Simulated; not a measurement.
# BH3 (triplet): B2PLYP, PBE-QIDH, RPA-PBE over a scan of the distance B1–H3, cc-pVDZ, part 2 of 3

Gaussian basis; cc-pVDZ, all electrons in the functionals, frozen cores in the correlation of double hybrids and RPA. The steps go on from the part before.

## Step 14: PBE-QIDH, 1.059 Å

File in.yaml:

```yaml
crystal:
  periodic: [false, false, false]
  atoms:
    - {symbol: B, position_ang: [-0.109220, 0.000008, 0.096402]}
    - {symbol: H, position_ang: [0.317090, 0.539087, -0.984537]}
    - {symbol: H, position_ang: [0.537379, -0.000042, 0.935086]}
    - {symbol: H, position_ang: [0.317007, -0.539134, -0.984538]}
basis:
  gaussian: {orbitals: cc-pVDZ}
magnetization: {spin_polarized: true, initial_magnetization: 2}
hamiltonian: {xc: {name: PBE-QIDH}}
correlation: {electrons: outside_noble_gas}
```

On the command line:

```
$ dft run in.yaml --threads 1 --pin off --events-out ev --progress --plain --max-ram 2393MiB
```

Standard output (excerpt; [...] marks lines left out):

```text
Functional definition: PBE-QIDH
  name "PBE-QIDH"
  cite "Brémond, Sancho-García, Pérez-Jiménez & Adamo, J. Chem. Phys. 141, 031101 (2014) doi:10.1063/1.4890314"
  cite "Perdew, Burke & Ernzerhof, Phys. Rev. Lett. 77, 3865 (1996) doi:10.1103/PhysRevLett.77.3865"
[...]
261 factors; integrals over basis functions are off by at most 1.2e-3 eV
[...]
mean field -717.57024941 eV, -26.3702202792 hartree, gradient 5.3e-6 eV, S^2 2.004218; 0 other end points of the search recorded, 0 dependent functions left out
1 core orbitals not correlated: weight in the atoms' cores, before any rotation towards them, 1.000 or more for the frozen orbitals, at most 0.000 for the correlated occupied ones
reference -717.57025816 eV, -26.3702206006 hartree; 4, 2 occupied and 24, 26 virtual orbitals, 261 factors
second order -2.59963055 eV of doubles, -0.00000000 eV of singles
Total energy: -718.43680167 eV, -26.4020654875 hartree
```

Wall time 0.39 s (1 thread of Arm Neoverse V2, shared host).

From the report: ⟨S²⟩ of the determinant 2.004 (pure triplet: 2.00).

## Step 15: PBE-QIDH, 1.186 Å

File in.yaml:

```yaml
crystal:
  periodic: [false, false, false]
  atoms:
    - {symbol: B, position_ang: [-0.114887, 0.000009, 0.089052]}
    - {symbol: H, position_ang: [0.311423, 0.539087, -0.991887]}
    - {symbol: H, position_ang: [0.609492, -0.000048, 1.028622]}
    - {symbol: H, position_ang: [0.311340, -0.539134, -0.991888]}
basis:
  gaussian: {orbitals: cc-pVDZ}
magnetization: {spin_polarized: true, initial_magnetization: 2}
hamiltonian: {xc: {name: PBE-QIDH}}
correlation: {electrons: outside_noble_gas}
```

Launched as before.

Standard output (excerpt; [...] marks lines left out):

```text
Functional definition: PBE-QIDH
  name "PBE-QIDH"
  cite "Brémond, Sancho-García, Pérez-Jiménez & Adamo, J. Chem. Phys. 141, 031101 (2014) doi:10.1063/1.4890314"
  cite "Perdew, Burke & Ernzerhof, Phys. Rev. Lett. 77, 3865 (1996) doi:10.1103/PhysRevLett.77.3865"
[...]
261 factors; integrals over basis functions are off by at most 1.3e-3 eV
[...]
mean field -717.85588767 eV, -26.3807172918 hartree, gradient 6.2e-6 eV, S^2 2.004625; 0 other end points of the search recorded, 0 dependent functions left out
1 core orbitals not correlated: weight in the atoms' cores, before any rotation towards them, 1.000 or more for the frozen orbitals, at most 0.000 for the correlated occupied ones
reference -717.85589628 eV, -26.3807176082 hartree; 4, 2 occupied and 24, 26 virtual orbitals, 261 factors
second order -2.62684917 eV of doubles, -0.00000000 eV of singles
Total energy: -718.73151268 eV, -26.4128959171 hartree
```

It took 0.39 s on 1 thread of Arm Neoverse V2, shared host.

From the report: ⟨S²⟩ of the determinant 2.005 (pure triplet: 2.00).

## Step 16: PBE-QIDH, 1.307 Å

File in.yaml:

```yaml
crystal:
  periodic: [false, false, false]
  atoms:
    - {symbol: B, position_ang: [-0.120252, 0.000009, 0.082093]}
    - {symbol: H, position_ang: [0.306058, 0.539088, -0.998846]}
    - {symbol: H, position_ang: [0.677770, -0.000053, 1.117182]}
    - {symbol: H, position_ang: [0.305975, -0.539133, -0.998847]}
basis:
  gaussian: {orbitals: cc-pVDZ}
magnetization: {spin_polarized: true, initial_magnetization: 2}
hamiltonian: {xc: {name: PBE-QIDH}}
correlation: {electrons: outside_noble_gas}
```

Launched as before.

Standard output (excerpt; [...] marks lines left out):

```text
Functional definition: PBE-QIDH
  name "PBE-QIDH"
  cite "Brémond, Sancho-García, Pérez-Jiménez & Adamo, J. Chem. Phys. 141, 031101 (2014) doi:10.1063/1.4890314"
  cite "Perdew, Burke & Ernzerhof, Phys. Rev. Lett. 77, 3865 (1996) doi:10.1103/PhysRevLett.77.3865"
[...]
261 factors; integrals over basis functions are off by at most 1.3e-3 eV
[...]
mean field -717.70967122 eV, -26.3753439361 hartree, gradient 2.4e-6 eV, S^2 2.005067; 0 other end points of the search recorded, 0 dependent functions left out
1 core orbitals not correlated: weight in the atoms' cores, before any rotation towards them, 1.000 or more for the frozen orbitals, at most 0.000 for the correlated occupied ones
reference -717.70967963 eV, -26.3753442455 hartree; 4, 2 occupied and 24, 26 virtual orbitals, 261 factors
second order -2.65433550 eV of doubles, -0.00000000 eV of singles
Total energy: -718.59445814 eV, -26.4078592557 hartree
```

It took 0.42 s on 1 thread of Arm Neoverse V2, shared host.

From the report: ⟨S²⟩ of the determinant 2.005 (pure triplet: 2.00).

From 1.186 Å: +13.2 kJ/mol.

## Step 17: PBE-QIDH, 1.473 Å

File in.yaml:

```yaml
crystal:
  periodic: [false, false, false]
  atoms:
    - {symbol: B, position_ang: [-0.127636, 0.000010, 0.072515]}
    - {symbol: H, position_ang: [0.298674, 0.539088, -1.008424]}
    - {symbol: H, position_ang: [0.771741, -0.000061, 1.239069]}
    - {symbol: H, position_ang: [0.298591, -0.539133, -1.008425]}
basis:
  gaussian: {orbitals: cc-pVDZ}
magnetization: {spin_polarized: true, initial_magnetization: 2}
hamiltonian: {xc: {name: PBE-QIDH}}
correlation: {electrons: outside_noble_gas}
```

The command is unchanged.

Standard output (excerpt; [...] marks lines left out):

```text
Functional definition: PBE-QIDH
  name "PBE-QIDH"
  cite "Brémond, Sancho-García, Pérez-Jiménez & Adamo, J. Chem. Phys. 141, 031101 (2014) doi:10.1063/1.4890314"
  cite "Perdew, Burke & Ernzerhof, Phys. Rev. Lett. 77, 3865 (1996) doi:10.1103/PhysRevLett.77.3865"
[...]
261 factors; integrals over basis functions are off by at most 1.3e-3 eV
[...]
mean field -717.17742404 eV, -26.3557842131 hartree, gradient 5.8e-6 eV, S^2 2.005707; 0 other end points of the search recorded, 0 dependent functions left out
1 core orbitals not correlated: weight in the atoms' cores, before any rotation towards them, 1.000 or more for the frozen orbitals, at most 0.000 for the correlated occupied ones
reference -717.17743242 eV, -26.3557845209 hartree; 4, 2 occupied and 24, 26 virtual orbitals, 261 factors
second order -2.69400378 eV of doubles, -0.00000000 eV of singles
Total energy: -718.07543367 eV, -26.3887854585 hartree
```

Wall time 0.42 s (1 thread of Arm Neoverse V2, shared host).

From the report: ⟨S²⟩ of the determinant 2.006 (pure triplet: 2.00).

From 1.186 Å: +63.3 kJ/mol.

## Step 18: PBE-QIDH, 1.624 Å

File in.yaml:

```yaml
crystal:
  periodic: [false, false, false]
  atoms:
    - {symbol: B, position_ang: [-0.134353, 0.000010, 0.063802]}
    - {symbol: H, position_ang: [0.291957, 0.539089, -1.017137]}
    - {symbol: H, position_ang: [0.857221, -0.000067, 1.349943]}
    - {symbol: H, position_ang: [0.291874, -0.539132, -1.017138]}
basis:
  gaussian: {orbitals: cc-pVDZ}
magnetization: {spin_polarized: true, initial_magnetization: 2}
hamiltonian: {xc: {name: PBE-QIDH}}
correlation: {electrons: outside_noble_gas}
```

Same command.

Standard output (excerpt; [...] marks lines left out):

```text
Functional definition: PBE-QIDH
  name "PBE-QIDH"
  cite "Brémond, Sancho-García, Pérez-Jiménez & Adamo, J. Chem. Phys. 141, 031101 (2014) doi:10.1063/1.4890314"
  cite "Perdew, Burke & Ernzerhof, Phys. Rev. Lett. 77, 3865 (1996) doi:10.1103/PhysRevLett.77.3865"
[...]
263 factors; integrals over basis functions are off by at most 1.3e-3 eV
[...]
mean field -716.55124100 eV, -26.3327724109 hartree, gradient 3.8e-6 eV, S^2 2.006130; 0 other end points of the search recorded, 0 dependent functions left out
1 core orbitals not correlated: weight in the atoms' cores, before any rotation towards them, 1.000 or more for the frozen orbitals, at most 0.000 for the correlated occupied ones
reference -716.55124949 eV, -26.3327727228 hartree; 4, 2 occupied and 24, 26 virtual orbitals, 263 factors
second order -2.73455331 eV of doubles, -0.00000000 eV of singles
Total energy: -717.46276726 eV, -26.3662703830 hartree
```

Wall time 0.42 s (1 thread of Arm Neoverse V2, shared host).

From the report: ⟨S²⟩ of the determinant 2.006 (pure triplet: 2.00).

From 1.186 Å: +122.4 kJ/mol.

## Step 19: PBE-QIDH, 1.902 Å

File in.yaml:

```yaml
crystal:
  periodic: [false, false, false]
  atoms:
    - {symbol: B, position_ang: [-0.146720, 0.000011, 0.047762]}
    - {symbol: H, position_ang: [0.279590, 0.539090, -1.033177]}
    - {symbol: H, position_ang: [1.014594, -0.000080, 1.554067]}
    - {symbol: H, position_ang: [0.279507, -0.539131, -1.033178]}
basis:
  gaussian: {orbitals: cc-pVDZ}
magnetization: {spin_polarized: true, initial_magnetization: 2}
hamiltonian: {xc: {name: PBE-QIDH}}
correlation: {electrons: outside_noble_gas}
```

Same command.

Standard output (excerpt; [...] marks lines left out):

```text
Functional definition: PBE-QIDH
  name "PBE-QIDH"
  cite "Brémond, Sancho-García, Pérez-Jiménez & Adamo, J. Chem. Phys. 141, 031101 (2014) doi:10.1063/1.4890314"
  cite "Perdew, Burke & Ernzerhof, Phys. Rev. Lett. 77, 3865 (1996) doi:10.1103/PhysRevLett.77.3865"
[...]
264 factors; integrals over basis functions are off by at most 1.4e-3 eV
[...]
mean field -715.34992241 eV, -26.2886247669 hartree, gradient 4.1e-6 eV, S^2 2.003604; 2 other end points of the search recorded, 0 dependent functions left out
1 core orbitals not correlated: weight in the atoms' cores, before any rotation towards them, 1.000 or more for the frozen orbitals, at most 0.000 for the correlated occupied ones
reference -715.34993115 eV, -26.2886250883 hartree; 4, 2 occupied and 24, 26 virtual orbitals, 264 factors
second order -2.83163034 eV of doubles, -0.00000000 eV of singles
Total energy: -716.29380793 eV, -26.3233119201 hartree
```

Run time: 0.57 s. Hardware: 1 thread of Arm Neoverse V2, shared host.

From the report: ⟨S²⟩ of the determinant 2.004 (pure triplet: 2.00).

From 1.186 Å: +235.2 kJ/mol.

## Step 20: PBE-QIDH, 2.185 Å

File in.yaml:

```yaml
crystal:
  periodic: [false, false, false]
  atoms:
    - {symbol: B, position_ang: [-0.159309, 0.000012, 0.031433]}
    - {symbol: H, position_ang: [0.267001, 0.539091, -1.049506]}
    - {symbol: H, position_ang: [1.174798, -0.000092, 1.761862]}
    - {symbol: H, position_ang: [0.266918, -0.539130, -1.049507]}
basis:
  gaussian: {orbitals: cc-pVDZ}
magnetization: {spin_polarized: true, initial_magnetization: 2}
hamiltonian: {xc: {name: PBE-QIDH}}
correlation: {electrons: outside_noble_gas}
```

Same command.

Standard output (excerpt; [...] marks lines left out):

```text
Functional definition: PBE-QIDH
  name "PBE-QIDH"
  cite "Brémond, Sancho-García, Pérez-Jiménez & Adamo, J. Chem. Phys. 141, 031101 (2014) doi:10.1063/1.4890314"
  cite "Perdew, Burke & Ernzerhof, Phys. Rev. Lett. 77, 3865 (1996) doi:10.1103/PhysRevLett.77.3865"
[...]
262 factors; integrals over basis functions are off by at most 1.5e-3 eV
[...]
mean field -714.45354151 eV, -26.2556833763 hartree, gradient 4.7e-6 eV, S^2 2.233506; 2 other end points of the search recorded, 0 dependent functions left out
1 core orbitals not correlated: weight in the atoms' cores, before any rotation towards them, 1.000 or more for the frozen orbitals, at most 0.000 for the correlated occupied ones
reference -714.45355104 eV, -26.2556837268 hartree; 4, 2 occupied and 24, 26 virtual orbitals, 262 factors
second order -2.41829645 eV of doubles, -0.00000000 eV of singles
Total energy: -715.25964986 eV, -26.2853073119 hartree
```

Wall time 0.51 s (1 thread of Arm Neoverse V2, shared host).

From the report: ⟨S²⟩ of the determinant 2.234 (pure triplet: 2.00).

From 1.186 Å: +335.0 kJ/mol.

## Step 21: PBE-QIDH, 2.644 Å

File in.yaml:

```yaml
crystal:
  periodic: [false, false, false]
  atoms:
    - {symbol: B, position_ang: [-0.179727, 0.000014, 0.004950]}
    - {symbol: H, position_ang: [0.246583, 0.539093, -1.075989]}
    - {symbol: H, position_ang: [1.434634, -0.000112, 2.098888]}
    - {symbol: H, position_ang: [0.246500, -0.539128, -1.075990]}
basis:
  gaussian: {orbitals: cc-pVDZ}
magnetization: {spin_polarized: true, initial_magnetization: 2}
hamiltonian: {xc: {name: PBE-QIDH}}
correlation: {electrons: outside_noble_gas}
```

The command is unchanged.

Standard output (excerpt; [...] marks lines left out):

```text
Functional definition: PBE-QIDH
  name "PBE-QIDH"
  cite "Brémond, Sancho-García, Pérez-Jiménez & Adamo, J. Chem. Phys. 141, 031101 (2014) doi:10.1063/1.4890314"
  cite "Perdew, Burke & Ernzerhof, Phys. Rev. Lett. 77, 3865 (1996) doi:10.1103/PhysRevLett.77.3865"
[...]
261 factors; integrals over basis functions are off by at most 1.4e-3 eV
[...]
mean field -713.93071479 eV, -26.2364698489 hartree, gradient 5.9e-6 eV, S^2 2.393030; 4 other end points of the search recorded, 0 dependent functions left out
1 core orbitals not correlated: weight in the atoms' cores, before any rotation towards them, 1.000 or more for the frozen orbitals, at most 0.000 for the correlated occupied ones
reference -713.93072519 eV, -26.2364702310 hartree; 4, 2 occupied and 24, 26 virtual orbitals, 261 factors
second order -2.16272954 eV of doubles, -0.00000000 eV of singles
Total energy: -714.65163503 eV, -26.2629631792 hartree
```

It took 0.84 s on 1 thread of Arm Neoverse V2, shared host.

From the report: ⟨S²⟩ of the determinant 2.393 (pure triplet: 2.00).

From 1.186 Å: +393.6 kJ/mol.

## Step 22: PBE-QIDH, 3.153 Å

File in.yaml:

```yaml
crystal:
  periodic: [false, false, false]
  atoms:
    - {symbol: B, position_ang: [-0.202369, 0.000016, -0.024419]}
    - {symbol: H, position_ang: [0.223941, 0.539094, -1.105358]}
    - {symbol: H, position_ang: [1.722774, -0.000135, 2.472626]}
    - {symbol: H, position_ang: [0.223858, -0.539127, -1.105359]}
basis:
  gaussian: {orbitals: cc-pVDZ}
magnetization: {spin_polarized: true, initial_magnetization: 2}
hamiltonian: {xc: {name: PBE-QIDH}}
correlation: {electrons: outside_noble_gas}
```

Same command.

Standard output (excerpt; [...] marks lines left out):

```text
Functional definition: PBE-QIDH
  name "PBE-QIDH"
  cite "Brémond, Sancho-García, Pérez-Jiménez & Adamo, J. Chem. Phys. 141, 031101 (2014) doi:10.1063/1.4890314"
  cite "Perdew, Burke & Ernzerhof, Phys. Rev. Lett. 77, 3865 (1996) doi:10.1103/PhysRevLett.77.3865"
[...]
262 factors; integrals over basis functions are off by at most 1.4e-3 eV
[...]
mean field -713.78983591 eV, -26.2312926456 hartree, gradient 2.3e-6 eV, S^2 2.411175; 4 other end points of the search recorded, 0 dependent functions left out
1 core orbitals not correlated: weight in the atoms' cores, before any rotation towards them, 1.000 or more for the frozen orbitals, at most 0.000 for the correlated occupied ones
reference -713.78984673 eV, -26.2312930430 hartree; 4, 2 occupied and 24, 26 virtual orbitals, 262 factors
second order -2.12974498 eV of doubles, -0.00000000 eV of singles
Total energy: -714.49976172 eV, -26.2573819378 hartree
```

It took 0.87 s on 1 thread of Arm Neoverse V2, shared host.

From the report: ⟨S²⟩ of the determinant 2.411 (pure triplet: 2.00).

From 1.186 Å: +408.3 kJ/mol.

## Step 23: PBE-QIDH, 4.080 Å

File in.yaml:

```yaml
crystal:
  periodic: [false, false, false]
  atoms:
    - {symbol: B, position_ang: [-0.243605, 0.000019, -0.077905]}
    - {symbol: H, position_ang: [0.182705, 0.539098, -1.158844]}
    - {symbol: H, position_ang: [2.247541, -0.000176, 3.153285]}
    - {symbol: H, position_ang: [0.182622, -0.539123, -1.158845]}
basis:
  gaussian: {orbitals: cc-pVDZ}
magnetization: {spin_polarized: true, initial_magnetization: 2}
hamiltonian: {xc: {name: PBE-QIDH}}
correlation: {electrons: outside_noble_gas}
```

The command is unchanged.

Standard output (excerpt; [...] marks lines left out):

```text
Functional definition: PBE-QIDH
  name "PBE-QIDH"
  cite "Brémond, Sancho-García, Pérez-Jiménez & Adamo, J. Chem. Phys. 141, 031101 (2014) doi:10.1063/1.4890314"
  cite "Perdew, Burke & Ernzerhof, Phys. Rev. Lett. 77, 3865 (1996) doi:10.1103/PhysRevLett.77.3865"
[...]
262 factors; integrals over basis functions are off by at most 1.4e-3 eV
[...]
mean field -713.74974911 eV, -26.2298194830 hartree, gradient 2.7e-6 eV, S^2 2.410826; 4 other end points of the search recorded, 0 dependent functions left out
1 core orbitals not correlated: weight in the atoms' cores, before any rotation towards them, 1.000 or more for the frozen orbitals, at most 0.000 for the correlated occupied ones
reference -713.74976094 eV, -26.2298199176 hartree; 4, 2 occupied and 24, 26 virtual orbitals, 262 factors
second order -2.12592585 eV of doubles, -0.00000000 eV of singles
Total energy: -714.45840289 eV, -26.2558620289 hartree
```

Wall time 0.78 s (1 thread of Arm Neoverse V2, shared host).

From the report: ⟨S²⟩ of the determinant 2.411 (pure triplet: 2.00).

From 1.186 Å: +412.3 kJ/mol.

## Step 24: RPA-PBE, 0.934 Å

File in.yaml:

```yaml
crystal:
  periodic: [false, false, false]
  atoms:
    - {symbol: B, position_ang: [-0.103660, 0.000008, 0.103614]}
    - {symbol: H, position_ang: [0.322650, 0.539087, -0.977325]}
    - {symbol: H, position_ang: [0.466618, -0.000037, 0.843303]}
    - {symbol: H, position_ang: [0.322567, -0.539134, -0.977326]}
basis:
  gaussian: {orbitals: cc-pVDZ}
magnetization: {spin_polarized: true, initial_magnetization: 2}
hamiltonian: {xc: {name: PBE}}
correlation: {method: rpa, electrons: outside_noble_gas}
```

Same command.

Standard output (excerpt; [...] marks lines left out):

```text
Functional definition: PBE
  name "PBE"
  cite "Perdew, Burke & Ernzerhof, Phys. Rev. Lett. 77, 3865 (1996) doi:10.1103/PhysRevLett.77.3865"
  parent pbe
[...]
261 factors; integrals over basis functions are off by at most 1.2e-3 eV
[...]
mean field -717.36050849 eV, -26.3625124425 hartree, gradient 3.1e-6 eV, S^2 2.002283; 0 other end points of the search recorded, 0 dependent functions left out
1 core orbitals not correlated: weight in the atoms' cores, before any rotation towards them, 1.000 or more for the frozen orbitals, at most 0.000 for the correlated occupied ones
reference -713.09497474 eV, -26.2057569686 hartree; 4, 2 occupied and 24, 26 virtual orbitals, 261 factors
Total energy: -718.13383854 eV, -26.3909317977 hartree
```

Wall time 0.39 s (1 thread of Arm Neoverse V2, shared host).

From the report: ⟨S²⟩ of the determinant 2.002 (pure triplet: 2.00).

## Step 25: RPA-PBE, 1.059 Å

File in.yaml:

```yaml
crystal:
  periodic: [false, false, false]
  atoms:
    - {symbol: B, position_ang: [-0.109220, 0.000008, 0.096402]}
    - {symbol: H, position_ang: [0.317090, 0.539087, -0.984537]}
    - {symbol: H, position_ang: [0.537379, -0.000042, 0.935086]}
    - {symbol: H, position_ang: [0.317007, -0.539134, -0.984538]}
basis:
  gaussian: {orbitals: cc-pVDZ}
magnetization: {spin_polarized: true, initial_magnetization: 2}
hamiltonian: {xc: {name: PBE}}
correlation: {method: rpa, electrons: outside_noble_gas}
```

Same command.

Standard output (excerpt; [...] marks lines left out):

```text
Functional definition: PBE
  name "PBE"
  cite "Perdew, Burke & Ernzerhof, Phys. Rev. Lett. 77, 3865 (1996) doi:10.1103/PhysRevLett.77.3865"
  parent pbe
[...]
261 factors; integrals over basis functions are off by at most 1.2e-3 eV
[...]
mean field -718.46061276 eV, -26.4029405288 hartree, gradient 3.1e-6 eV, S^2 2.002564; 0 other end points of the search recorded, 0 dependent functions left out
1 core orbitals not correlated: weight in the atoms' cores, before any rotation towards them, 1.000 or more for the frozen orbitals, at most 0.000 for the correlated occupied ones
reference -714.18323707 eV, -26.2457498714 hartree; 4, 2 occupied and 24, 26 virtual orbitals, 261 factors
Total energy: -719.26687511 eV, -26.4325701237 hartree
```

Run time: 0.39 s. Hardware: 1 thread of Arm Neoverse V2, shared host.

From the report: ⟨S²⟩ of the determinant 2.003 (pure triplet: 2.00).

## Step 26: RPA-PBE, 1.186 Å

File in.yaml:

```yaml
crystal:
  periodic: [false, false, false]
  atoms:
    - {symbol: B, position_ang: [-0.114887, 0.000009, 0.089052]}
    - {symbol: H, position_ang: [0.311423, 0.539087, -0.991887]}
    - {symbol: H, position_ang: [0.609492, -0.000048, 1.028622]}
    - {symbol: H, position_ang: [0.311340, -0.539134, -0.991888]}
basis:
  gaussian: {orbitals: cc-pVDZ}
magnetization: {spin_polarized: true, initial_magnetization: 2}
hamiltonian: {xc: {name: PBE}}
correlation: {method: rpa, electrons: outside_noble_gas}
```

Same command.

Standard output (excerpt; [...] marks lines left out):

```text
Functional definition: PBE
  name "PBE"
  cite "Perdew, Burke & Ernzerhof, Phys. Rev. Lett. 77, 3865 (1996) doi:10.1103/PhysRevLett.77.3865"
  parent pbe
[...]
261 factors; integrals over basis functions are off by at most 1.3e-3 eV
[...]
mean field -718.78527821 eV, -26.4148717641 hartree, gradient 6.8e-6 eV, S^2 2.002884; 0 other end points of the search recorded, 0 dependent functions left out
1 core orbitals not correlated: weight in the atoms' cores, before any rotation towards them, 1.000 or more for the frozen orbitals, at most 0.000 for the correlated occupied ones
reference -714.46831754 eV, -26.2562263854 hartree; 4, 2 occupied and 24, 26 virtual orbitals, 261 factors
Total energy: -719.60813574 eV, -26.4451112206 hartree
```

It took 0.39 s on 1 thread of Arm Neoverse V2, shared host.

From the report: ⟨S²⟩ of the determinant 2.003 (pure triplet: 2.00).

(Continued in part 3 of 3.)
